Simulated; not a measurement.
**BH2+ (singlet): correlated methods under varied settings at distance B1–H2 = 4.099 Å**

Aim: run BH2+ (singlet) at one geometry under a spread of methods and options, and see what each costs and gives.

Program: an electronic-structure code, Gaussian basis. Level of theory: the settings change from run to run. These are calculated values, not measurements.

18 further runs of the same task are left out: 11 that didn't finish, 7 set aside as unsound or not needed.

## (1) The system

The geometry derives from a PBE0/def2-TZVP stationary point (not a proven minimum). One bond is set to the value named and the two fragments are kept rigid.

3 atoms, charge 1, spin multiplicity 1.

Atoms are counted from 1 here; the program's logs count them from 0.

Bond lengths: B1–H3 1.179 Å.

As a file:

```xyz
3
charge 1, multiplicity 1
B     0.0000    0.0000    0.9733
H     0.0000    0.0000   -3.1257
H     0.0000    0.0000    2.1525
```

## (2) CCSD(T) on UHF/cc-pVTZ

in.yaml reads:

```yaml
crystal:
  periodic: [false, false, false]
  atoms:
    - {symbol: B, position_ang: [0.000000, 0.000000, 0.973273]}
    - {symbol: H, position_ang: [0.000000, 0.000000, -3.125727]}
    - {symbol: H, position_ang: [0.000000, 0.000000, 2.152454]}
basis:
  gaussian: {orbitals: cc-pVTZ, fitting: {mean_field: def2-universal-jkfit}}
total_charge: 1
magnetization: {spin_polarized: true, initial_magnetization: 0}
correlation: {method: ccsd_t, electrons: valence}
```

The run is started by

```bash
dft run in.yaml --threads 1 --pin off --events-out ev --progress --plain --max-ram 2393MiB
```

What it wrote, cut to the lines that bear on the results:

```text
Functional definition: HF
  name "HF"
  cite "Fock, Z. Phys. 61, 126 (1930) doi:10.1007/BF01340294"
  parent pbe
[...]
111 factors; integrals over basis functions are off by at most 1.6e0 eV
[...]
mean field -689.02749756 eV, -25.3212934956 hartree, gradient 1.9e-6 eV, S^2 1.002615; 6 other end points of the search recorded, 0 dependent functions left out
determinant -689.02749756 eV, -25.3212934956 hartree, with singles and doubles -690.45361169 eV, -25.3737022235 hartree
determinant -685.61670955 eV, -25.1959493482 hartree, with singles and doubles -687.06320028 eV, -25.2491069023 hartree
determinant -685.33884481 eV, -25.1857380075 hartree, with singles and doubles -689.31714394 eV, -25.3319378038 hartree
1 core orbitals not correlated: weight in the atoms' cores, before any rotation towards them, 1.000 or more for the frozen orbitals, at most 0.000 for the correlated occupied ones
reference -689.02749756 eV, -25.3212934956 hartree; 2, 2 occupied and 55, 55 virtual orbitals, 111 factors
second order -1.02937272 eV of doubles, -0.00000000 eV of singles
cycle   1  -1.37206486 eV  change   -1.2e-1 eV  update   1.6e-2
[...]
cycle  14  -1.38347222 eV  change    4.6e-7 eV  update   3.0e-6
perturbative correction -0.01876426 eV, -0.0006895739 hartree
Total energy: -690.42973403 eV, -25.3728247357 hartree
```

It took 0.81 s on 1 thread of Arm Neoverse V2, shared host.

From the report: ⟨S²⟩ of the determinant 1.003 (pure singlet: 0.00); correlation -1.4022 eV; T1 0.015; largest double amplitude 0.06. The determinant is far from a pure spin state, so its energy mixes those of several spin states (harmless only where they are near-degenerate, as at dissociation).

## (3) CCSDT(Q)/B on RHF/cc-pVDZ

in.yaml reads:

```yaml
crystal:
  periodic: [false, false, false]
  atoms:
    - {symbol: B, position_ang: [0.000000, 0.000000, 0.973273]}
    - {symbol: H, position_ang: [0.000000, 0.000000, -3.125727]}
    - {symbol: H, position_ang: [0.000000, 0.000000, 2.152454]}
basis:
  gaussian: {orbitals: cc-pVDZ, point_charges: [{charge: -0.50, position_ang: [4.146, 0.639, 0.513]}]}
total_charge: 1
magnetization: {spin_polarized: false}
hamiltonian: {pseudopotentials: {relativity: scalar}}
correlation: {method: ccsdt_q_b, electrons: outside_noble_gas}
output: {forces: true}
```

Same command.

What it wrote, cut to the lines that bear on the results:

```text
Functional definition: HF
  name "HF"
  cite "Fock, Z. Phys. 61, 126 (1930) doi:10.1007/BF01340294"
  parent pbe
[...]
382 factors; integrals over basis functions are off by at most 1.4e-7 eV
[...]
mean field -686.85982785 eV, -25.2416331033 hartree, gradient 1.2e-6 eV, S^2 0.000000; 0 other end points of the search recorded, 0 dependent functions left out; unrestricted orbitals would lower it
unrestricted determinant -690.75838794 eV, -25.3849025441 hartree, S^2 1.0026
1 core orbitals not correlated: weight in the atoms' cores, before any rotation towards them, 1.000 or more for the frozen orbitals, at most 0.000 for the correlated occupied ones
reference -686.85982785 eV, -25.2416331033 hartree; 2, 2 occupied and 21, 21 virtual orbitals, 382 factors
second order -3.16245911 eV of doubles, -0.00000000 eV of singles
cycle   1  -2.61094877 eV  change   -7.5e-1 eV  update   1.5e-1
[...]
cycle  29  -5.12648379 eV  change    1.5e-7 eV  update   9.4e-8
perturbative correction -0.00770410 eV, -0.0002831203 hartree
WARN: these amplitudes may be one of several solutions (largest doubles amplitude 1.23, level shift 6.76 eV)
[...]
Total energy: -691.99401574 eV, -25.4303110282 hartree
Relativity: scalar
Atom 0 at     0.000000     0.000000     0.973273 Å, force     0.352350     0.054306    -1.153387 eV/Å
Atom 1 at     0.000000     0.000000    -3.125727 Å, force     0.000714     0.000110     0.028430 eV/Å
Atom 2 at     0.000000     0.000000     2.152454 Å, force     0.047536     0.007326     1.067670 eV/Å
Dipole moment:     0.039489     0.006086     0.556788 e Å
```

It took 1.9 s on 1 thread of Arm Neoverse V2, shared host.

From the report: correlation -5.1342 eV; T1 0.291; largest double amplitude 1.23. The report flags that the cluster equations may have other roots.

## (4) CASSCF(2,5)/STO-3G

in.yaml reads:

```yaml
crystal:
  periodic: [false, false, false]
  atoms:
    - {symbol: B, position_ang: [0.000000, 0.000000, 0.973273]}
    - {symbol: H, position_ang: [0.000000, 0.000000, -3.125727]}
    - {symbol: H, position_ang: [0.000000, 0.000000, 2.152454]}
basis:
  gaussian: {orbitals: STO-3G, fitting: {mean_field: def2-universal-jkfit}}
total_charge: 1
correlation: {active_space: {window: {electrons: 2, orbitals: 5}, states: [{multiplicity: 1, weights: [0.5, 0.5, 1, 0.5]}]}}
```

Launched as before.

What it wrote:

```text
Functional definition: HF
  name "HF"
  cite "Fock, Z. Phys. 61, 126 (1930) doi:10.1007/BF01340294"
  parent pbe
  exchange = exact_x
  correlation = 0
111 factors; integrals over basis functions are off by at most 8.0e-3 eV
mean field evaluation 1: about -673.6682 eV, gradient 6.2e0 eV
mean field evaluation 2: about -656.8942 eV, gradient 1.3e1 eV
mean field evaluation 4: about -674.1027 eV, gradient 4.2e0 eV
mean field evaluation 8: about -674.1254 eV, gradient 4.3e0 eV
mean field -675.17778904 eV, -24.8123260952 hartree, gradient 8.5e-7 eV, S^2 0.000000; 0 other end points of the search recorded, 0 dependent functions left out
reference -675.17778904 eV, -24.8123260952 hartree; 3, 3 occupied and 4, 4 virtual orbitals, 111 factors
state -679.90104608 eV, -24.9859025900 hartree
state -676.05946763 eV, -24.8447271857 hartree
state -676.05946763 eV, -24.8447271857 hartree
state -674.42365411 eV, -24.7846121477 hartree
an earlier search ended where averaged states of different weights were degenerate, so these states were given the mean of their weights and the orbitals were optimised with it
Total energy: -676.50062061 eV, -24.8609392590 hartree
```

It took 0.09 s on 1 thread of Arm Neoverse V2, shared host.

From the report: 25 determinants; active occupations (of the averaged states) 0.80, 0.58, 0.31, 0.31, 0.00.

## (5) MRCISD+Q(4,3)/STO-3G

in.yaml reads:

```yaml
crystal:
  periodic: [false, false, false]
  atoms:
    - {symbol: B, position_ang: [0.000000, 0.000000, 0.973273]}
    - {symbol: H, position_ang: [0.000000, 0.000000, -3.125727]}
    - {symbol: H, position_ang: [0.000000, 0.000000, 2.152454]}
basis:
  gaussian: {orbitals: STO-3G}
total_charge: 1
correlation: {method: fic_mrcisd_q, electrons: all, active_space: {window: {electrons: 4, orbitals: 3}}}
```

Launched as before.

What it wrote, cut to the lines that bear on the results:

```text
Functional definition: HF
  name "HF"
  cite "Fock, Z. Phys. 61, 126 (1930) doi:10.1007/BF01340294"
  parent pbe
[...]
81 factors; integrals over basis functions are off by at most 9.0e-5 eV
[...]
mean field -675.17387470 eV, -24.8121822461 hartree, gradient 2.7e-6 eV, S^2 0.000000; 0 other end points of the search recorded, 0 dependent functions left out; unrestricted orbitals would lower it
reference -675.17387470 eV, -24.8121822461 hartree; 3, 3 occupied and 4, 4 virtual orbitals, 81 factors
state -679.98216421 eV, -24.9888836263 hartree
contracted CI cycle   1: correlation 0.00000000 eV, 0.0000000000 hartree, residual 5.24e0 eV
contracted CI cycle   2: correlation -0.70042944 eV, -0.0257403070 hartree, residual 1.72e0 eV
contracted CI cycle   3: correlation -0.73281782 eV, -0.0269305580 hartree, residual 9.80e-1 eV
contracted CI cycle   4: correlation -0.74001927 eV, -0.0271952065 hartree, residual 2.67e-1 eV
contracted CI cycle   5: correlation -0.74035519 eV, -0.0272075514 hartree, residual 2.80e-2 eV
contracted CI cycle   6: correlation -0.74036337 eV, -0.0272078520 hartree, residual 5.49e-3 eV
contracted CI cycle   7: correlation -0.74036366 eV, -0.0272078627 hartree, residual 1.64e-3 eV
contracted CI cycle   8: correlation -0.74036368 eV, -0.0272078634 hartree, residual 3.26e-4 eV
state -679.98216421 eV, -24.9888836263 hartree; corrected -680.74227041 eV, -25.0168170137 hartree
Total energy: -680.74227041 eV, -25.0168170137 hartree
```

It took 0.15 s on 1 thread of Arm Neoverse V2, shared host.

From the report: 9 determinants; active occupations 2.00, 1.03, 0.97.

## (6) CCSD(T)/cc-pVTZ-DK

in.yaml reads:

```yaml
crystal:
  periodic: [false, false, false]
  atoms:
    - {symbol: B, position_ang: [0.000000, 0.000000, 0.973273]}
    - {symbol: H, position_ang: [0.000000, 0.000000, -3.125727]}
    - {symbol: H, position_ang: [0.000000, 0.000000, 2.152454]}
basis:
  gaussian: {orbitals: cc-pVTZ-DK}
total_charge: 1
magnetization: {spin_polarized: true, initial_magnetization: 0}
hamiltonian: {xc: {name: PBE0}}
correlation: {method: ccsd_t, electrons: all}
```

The command is unchanged.

What it wrote, cut to the lines that bear on the results:

```text
Functional definition: PBE0
  name "PBE0"
  cite "Adamo & Barone, J. Chem. Phys. 110, 6158 (1999) doi:10.1063/1.478522"
  cite "Perdew, Burke & Ernzerhof, Phys. Rev. Lett. 77, 3865 (1996) doi:10.1103/PhysRevLett.77.3865"
  parent pbe
[...]
315 factors; integrals over basis functions are off by at most 1.3e-3 eV
[...]
mean field -691.41592811 eV, -25.4090666995 hartree, gradient 4.3e-6 eV, S^2 0.886641; 4 other end points of the search recorded, 0 dependent functions left out
reference -688.60477240 eV, -25.3057586328 hartree; 3, 3 occupied and 55, 55 virtual orbitals, 315 factors
second order -1.47979357 eV of doubles, -0.37148104 eV of singles
cycle   1  -2.04131152 eV  change   -1.9e-1 eV  update   5.0e-2
[...]
cycle  15  -2.23934197 eV  change   -5.7e-6 eV  update   3.6e-6
perturbative correction -0.02464525 eV, -0.0009056962 hartree
Total energy: -690.86875962 eV, -25.3889586283 hartree
Relativity: scalar
```

It took 2.8 s on 1 thread of Arm Neoverse V2, shared host.

From the report: ⟨S²⟩ of the determinant 0.887 (pure singlet: 0.00); correlation -2.2640 eV; T1 0.089; largest double amplitude 0.06. The determinant is far from a pure spin state, so its energy mixes those of several spin states (harmless only where they are near-degenerate, as at dissociation). The orbitals are Kohn-Sham ones, so correlation energy and T1 don't compare with those on Hartree-Fock orbitals.

## (7) CCSD on RHF/6-31++G**

in.yaml reads:

```yaml
crystal:
  periodic: [false, false, false]
  atoms:
    - {symbol: B, position_ang: [0.000000, 0.000000, 0.973273]}
    - {symbol: H, position_ang: [0.000000, 0.000000, -3.125727]}
    - {symbol: H, position_ang: [0.000000, 0.000000, 2.152454]}
basis:
  gaussian: {orbitals: "6-31++G**"}
total_charge: 1
magnetization: {spin_polarized: false}
correlation: {method: ccsd, electrons: all}
output: {forces: true}
```

The command is unchanged.

What it wrote, cut to the lines that bear on the results:

```text
Functional definition: HF
  name "HF"
  cite "Fock, Z. Phys. 61, 126 (1930) doi:10.1007/BF01340294"
  parent pbe
[...]
277 factors; integrals over basis functions are off by at most 1.5e-3 eV
[...]
mean field -685.18432583 eV, -25.1800595396 hartree, gradient 3.4e-6 eV, S^2 0.000000; 0 other end points of the search recorded, 0 dependent functions left out; unrestricted orbitals would lower it
unrestricted determinant -688.87510522 eV, -25.3156931806 hartree, S^2 1.0024
reference -685.18432583 eV, -25.1800595396 hartree; 3, 3 occupied and 28, 28 virtual orbitals, 277 factors
second order -3.10747970 eV of doubles, -0.00000000 eV of singles
cycle   1  -2.66707586 eV  change   -6.6e-1 eV  update   1.5e-1
[...]
cycle  23  -4.83355943 eV  change    5.8e-7 eV  update   2.7e-7
WARN: these amplitudes may be one of several solutions (largest doubles amplitude 1.17, level shift 6.03 eV)
[...]
Total energy: -690.01788526 eV, -25.3576895722 hartree
Atom 0 at     0.000000     0.000000     0.973273 Å, force    -0.000000    -0.000000    -0.398011 eV/Å
Atom 1 at     0.000000     0.000000    -3.125727 Å, force     0.000000     0.000000     0.051801 eV/Å
Atom 2 at     0.000000     0.000000     2.152454 Å, force     0.000000     0.000000     0.346209 eV/Å
Dipole moment:     0.000000     0.000000     0.549441 e Å
```

Wall time 0.48 s (1 thread of Arm Neoverse V2, shared host).

From the report: correlation -4.8336 eV; T1 0.239; largest double amplitude 1.17. The report flags that the cluster equations may have other roots.

## (8) MRCISD+Q(relaxed)(4,4)/cc-pVDZ

in.yaml reads:

```yaml
crystal:
  periodic: [false, false, false]
  atoms:
    - {symbol: B, position_ang: [0.000000, 0.000000, 0.973273]}
    - {symbol: H, position_ang: [0.000000, 0.000000, -3.125727]}
    - {symbol: H, position_ang: [0.000000, 0.000000, 2.152454]}
basis:
  gaussian: {orbitals: cc-pVDZ}
total_charge: 1
correlation: {method: fic_mrcisd_q_relaxed, electrons: valence, active_space: {window: {electrons: 4, orbitals: 4}, states: [{multiplicity: 1, weights: [1, 0.5, 1, 0.5]}, {multiplicity: 3, weights: [1]}], root: 1}}
```

Same command.

What it wrote, cut to the lines that bear on the results:

```text
Functional definition: HF
  name "HF"
  cite "Fock, Z. Phys. 61, 126 (1930) doi:10.1007/BF01340294"
  parent pbe
[...]
382 factors; integrals over basis functions are off by at most 1.4e-7 eV
[...]
mean field -685.19764833 eV, -25.1805491326 hartree, gradient 1.0e-6 eV, S^2 0.000000; 0 other end points of the search recorded, 0 dependent functions left out; unrestricted orbitals would lower it
reference -685.19764833 eV, -25.1805491326 hartree; 3, 3 occupied and 21, 21 virtual orbitals, 382 factors
state -688.77895182 eV, -25.3121596082 hartree
state -685.50498419 eV, -25.1918435171 hartree
state -684.15959202 eV, -25.1424012667 hartree
state -680.32753160 eV, -25.0015756439 hartree
contracted CI cycle   1: correlation 0.00000000 eV, 0.0000000000 hartree, residual 7.96e0 eV
contracted CI cycle   2: correlation -1.23333174 eV, -0.0453241054 hartree, residual 1.79e0 eV
[...]
contracted CI cycle   8: correlation -1.33036786 eV, -0.0488901171 hartree, residual 4.32e-3 eV
contracted CI cycle   9: correlation -1.33036825 eV, -0.0488901314 hartree, residual 1.17e-3 eV
contracted CI cycle  10: correlation -1.33036828 eV, -0.0488901324 hartree, residual 2.74e-4 eV
state -688.74213373 eV, -25.3108065686 hartree; corrected -690.12559352 eV, -25.3616477779 hartree
state -688.75139868 eV, -25.3111470489 hartree; corrected -690.13907364 eV, -25.3621431631 hartree
state -685.35004712 eV, -25.1861496845 hartree; corrected -686.74460049 eV, -25.2373985757 hartree
state -684.19471403 eV, -25.1436919768 hartree; corrected -686.57406500 eV, -25.2311315120 hartree
state -680.51715769 eV, -25.0085442741 hartree; corrected -683.35695899 eV, -25.1129050469 hartree
state -688.74213373 eV, -25.3108065686 hartree; corrected -690.12559352 eV, -25.3616477779 hartree
WARN: the results are in doubt because another end's mean lies 0.001 eV lower, and its corrected mean 0.073 eV higher
Total energy: -686.74460049 eV, -25.2373985757 hartree
In doubt: another end's mean lies 0.001 eV lower, and its corrected mean 0.073 eV higher
```

It took 1.1 s on 1 thread of Arm Neoverse V2, shared host.

From the report: 18 determinants; active occupations (of the averaged states) 1.98, 1.12, 0.63, 0.27. The program marks this result as in doubt; its last lines say why.

## (9) CCSDTQ/6-31G*

in.yaml reads:

```yaml
crystal:
  periodic: [false, false, false]
  atoms:
    - {symbol: B, position_ang: [0.000000, 0.000000, 0.973273]}
    - {symbol: H, position_ang: [0.000000, 0.000000, -3.125727]}
    - {symbol: H, position_ang: [0.000000, 0.000000, 2.152454]}
basis:
  gaussian: {orbitals: "6-31G*"}
total_charge: 1
magnetization: {spin_polarized: false}
hamiltonian: {xc: {name: B3LYP}}
correlation: {method: ccsdtq, electrons: all}
scf: {lower_state_search: off}
```

Same command.

What it wrote, cut to the lines that bear on the results:

```text
Functional definition: B3LYP
  name "B3LYP"
  cite "Stephens, Devlin, Chabalowski & Frisch, J. Phys. Chem. 98, 11623 (1994) doi:10.1021/j100096a001"
  cite "Becke, Phys. Rev. A 38, 3098 (1988) doi:10.1103/PhysRevA.38.3098"
  cite "Lee, Yang & Parr, Phys. Rev. B 37, 785 (1988) doi:10.1103/PhysRevB.37.785"
  cite "Vosko, Wilk & Nusair, Can. J. Phys. 58, 1200 (1980) doi:10.1139/p80-159"
[...]
309 factors; integrals over basis functions are off by at most 1.2e-7 eV
[...]
mean field -691.17919291 eV, -25.4003668412 hartree, gradient 4.9e-6 eV, S^2 0.000000; 0 other end points of the search recorded, 0 dependent functions left out
reference -684.63654492 eV, -25.1599289625 hartree; 3, 3 occupied and 16, 16 virtual orbitals, 309 factors
second order -3.99605263 eV of doubles, -0.47642503 eV of singles
cycle   1  -3.02408819 eV  change   -7.8e-1 eV  update   1.1e-1
[...]
cycle  27  -5.40341916 eV  change   -2.1e-7 eV  update   6.8e-8
WARN: these amplitudes may be one of several solutions (largest doubles amplitude 1.05, level shift 9.45 eV)
Total energy: -690.03996408 eV, -25.3585009539 hartree
Checks for a lower state left out: stability, starts, cluster_reference, orbital_swaps, neighbouring_geometries, increment
```

Wall time 4.2 s (1 thread of Arm Neoverse V2, shared host).

From the report: correlation -5.4034 eV; T1 0.156; largest double amplitude 1.05. The orbitals are Kohn-Sham ones, so correlation energy and T1 don't compare with those on Hartree-Fock orbitals. The report flags that the cluster equations may have other roots.

## (10) CCSDT(Q)/B on RHF/aug-cc-pVDZ

in.yaml reads:

```yaml
crystal:
  periodic: [false, false, false]
  atoms:
    - {symbol: B, position_ang: [0.000000, 0.000000, 0.973273]}
    - {symbol: H, position_ang: [0.000000, 0.000000, -3.125727]}
    - {symbol: H, position_ang: [0.000000, 0.000000, 2.152454]}
basis:
  gaussian: {orbitals: aug-cc-pVDZ, fitting: {mean_field: def2-universal-jkfit}}
total_charge: 1
magnetization: {spin_polarized: false}
correlation: {method: ccsdt_q_b, electrons: outside_noble_gas}
```

Launched as before.

What it wrote, cut to the lines that bear on the results:

```text
Functional definition: HF
  name "HF"
  cite "Fock, Z. Phys. 61, 126 (1930) doi:10.1007/BF01340294"
  parent pbe
[...]
111 factors; integrals over basis functions are off by at most 7.2e-1 eV
[...]
mean field -685.24295207 eV, -25.1822140144 hartree, gradient 7.5e-6 eV, S^2 0.000000; 0 other end points of the search recorded, 0 dependent functions left out; unrestricted orbitals would lower it
[...]
unrestricted determinant -688.90625094 eV, -25.3168377646 hartree, S^2 1.0024
1 core orbitals not correlated: weight in the atoms' cores, before any rotation towards them, 1.000 or more for the frozen orbitals, at most 0.000 for the correlated occupied ones
reference -685.24295207 eV, -25.1822140144 hartree; 2, 2 occupied and 38, 38 virtual orbitals, 111 factors
second order -2.97452229 eV of doubles, -0.00000000 eV of singles
cycle   1  -2.58056999 eV  change   -6.9e-1 eV  update   1.5e-1
[...]
cycle  28  -4.91811742 eV  change   -4.1e-8 eV  update   5.6e-8
perturbative correction -0.00993999 eV, -0.0003652880 hartree
WARN: these amplitudes may be one of several solutions (largest doubles amplitude 1.26, level shift 5.87 eV)
Total energy: -690.17100949 eV, -25.3633167840 hartree
```

Wall time 1.7 s (1 thread of Arm Neoverse V2, shared host).

From the report: correlation -4.9281 eV; T1 0.311; largest double amplitude 1.26. The report flags that the cluster equations may have other roots.

## (11) The runs in one table

 † marks a result that the program doubts.

| level | correlated | functions | energy (eV) | time |
| --- | --- | --- | --- | --- |
| CCSD(T) on UHF/cc-pVTZ | valence | 58 | -690.4297 | 0.81 s |
| CCSDT(Q)/B on RHF/cc-pVDZ (beside a point charge, relativity set) † | outside noble gas | 24 | -691.9940 | 1.9 s |
| CASSCF(2,5)/STO-3G (mean of several states) |  | 7 | -676.5006 | 0.09 s |
| MRCISD+Q(4,3)/STO-3G | all | 7 | -680.7423 | 0.15 s |
| CCSD(T)/cc-pVTZ-DK (on PBE0 orbitals) | all | 58 | -690.8688 | 2.8 s |
| CCSD on RHF/6-31++G** † | all | 31 | -690.0179 | 0.48 s |
| MRCISD+Q(relaxed)(4,4)/cc-pVDZ (excited root 1 of an average) † | valence | 24 | -686.7446 | 1.1 s |
| CCSDTQ/6-31G* (on B3LYP orbitals) † | all | 19 | -690.0400 | 4.2 s |
| CCSDT(Q)/B on RHF/aug-cc-pVDZ † | outside noble gas | 41 | -690.1710 | 1.7 s |

## (12) Outcome

| quantity | value |
| --- | --- |
| runs | 9 |
| quickest | CASSCF(2,5)/STO-3G (mean of several states), 0.09 s |
| slowest | CCSDTQ/6-31G* (on B3LYP orbitals) †, 4.2 s |

Total energies in different bases, with other cores or another treatment of relativity can't be set against each other. CCSDTQ/6-31G* (on B3LYP orbitals) † took 47 times as long as CASSCF(2,5)/STO-3G (mean of several states); the jobs differ in more than the method.
